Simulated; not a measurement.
According to DFT-PBEsol with PAW potentials, Rh in the fcc (Cu type) structure (Fm-3m) relaxes to a = 3.780 Å. Rh has 12 nearest neighbours from 2.67 Å (cuboctahedral).

Electronic character: metallic (no gap).

The bulk modulus is 295 GPa. The relaxed-ion elastic constants in GPa are C11 = 468, C12 = 209, C44 = 210. The elastic constants imply a Debye temperature near 514 K.

Measured, for comparison: a (Å) 3.794 [static lattice; 0 K; as given in Daniel Mejia-Rodriguez, S. B. Trickey, Physical review. B. (2018), arXiv:1807.09216] against 3.780; B₀ (GPa) 271 [static lattice; 0 K; as given in H. Levämäki, M. P. J. Punkkinen, K. Kokko et al., Physical Review B (2014), arXiv:1402.3671] against 295; C11 (GPa) 413 [temperature not stated; as given in Michael J. Mehl, Dimitrios A. Papaconstantopoulos, Physical review. B, Condensed matter (1996), arXiv:mtrl-th/9602003] against 468. The calculation is for a static lattice.

Symmetry was held in the PBEsol relaxation. The run is not spin-polarised. As this level gives no gap, shear constants depend on the k-mesh and smearing (Fermi–Dirac, 0.1 eV here). On the denser mesh and wider smearing of the elastic run this cell carries a stress of 0.4 GPa. Scalar-relativistic: spin–orbit coupling is off unless named, which matters more the heavier the elements.

Potentials: the earlier of the program's two PAW sets. The files were generated under PBE; for other functionals the program regenerates the frozen cores, and for LDA and PBEsol the local potential too.
